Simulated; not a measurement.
B20 (FeSi-type) RuSi, treated with r²SCAN+SOC (PAW).

Numerical settings: plane-wave cutoff 560 eV, 8×8×8 k mesh, Fermi–Dirac smearing 0.01 eV, PAW data made under PBE.

Cell (measured lattice):

```xyz
8
Lattice="4.7059 0.0000 0.0000 0.0000 4.7059 0.0000 0.0000 0.0000 4.7059" Properties=species:S:1:pos:R:3 pbc="T T T"
Si     0.7629     1.5900     3.1159
Si     3.1159     0.7629     1.5900
Si     3.9430     3.9430     3.9430
Si     1.5900     3.1159     0.7629
Ru     4.0935     2.9653     1.7406
Ru     1.7406     4.0935     2.9653
Ru     0.6124     0.6124     0.6124
Ru     2.9653     1.7406     4.0935
```

Predict the band gap, smallest direct gap on the k points sampled and Γ–Γ gap.


- band gap = 0.22 eV (indirect)
- smallest direct gap on the k points sampled = 0.32 eV
- Γ–Γ gap = 1.46 eV

Measured, for comparison: band gap 0.28 ± 0.03 eV (temperature not stated, no zero-point or thermal correction, resistivity; middle of the range; as tabulated in Tomczak (2018), arXiv:1802.07220).

Note: cell and atoms aren't relaxed at this level (largest force component 0.03 eV/Å, pressure -0.5 GPa).

Static lattice: no zero-point or thermal effects.

Computing time: roughly 20 core-minutes.
